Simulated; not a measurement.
P (black phosphorus): measured values beside static-lattice DFT from the program (plane waves, PAW), each functional on its own relaxed cell.

Basis and source of the measured values:
- V: temperature not stated; as given in S. Appalakondaiah, G. Vaitheeswaran, S. Lebègue et al., Physical Review B (2012), arXiv:1211.3512
- gap: temperature not stated; as given in arXiv:1807.05623

```
quantity     measured    LDA    PBE  PBE+D3(BJ)  PBEsol  r²SCAN
-----------  --------  -----  -----  ----------  ------  ------
V (Å³/atom)     18.97  17.35  21.34       17.62   17.92   20.71
gap (eV)         0.35   0.00   0.14        0.00    0.00    0.25
```

Where the basis is not the static lattice, differences also hold thermal and zero-point effects, which the calculations leave out.

Weakly bound layers, chains or molecules computed without a dispersion correction, so cells and soft constants are ill determined: P, black phosphorus with LDA; P, black phosphorus with PBE; P, black phosphorus with PBEsol; P, black phosphorus with r²SCAN. All cells were relaxed under the symmetry of their starts (and spin orders); stability against distortions was not tested throughout.

Potentials: the earlier of the program's two PAW sets. The files were generated under PBE; for other functionals the program regenerates the frozen cores, and for LDA and PBEsol the local potential too.

The program is a plane-wave DFT code.
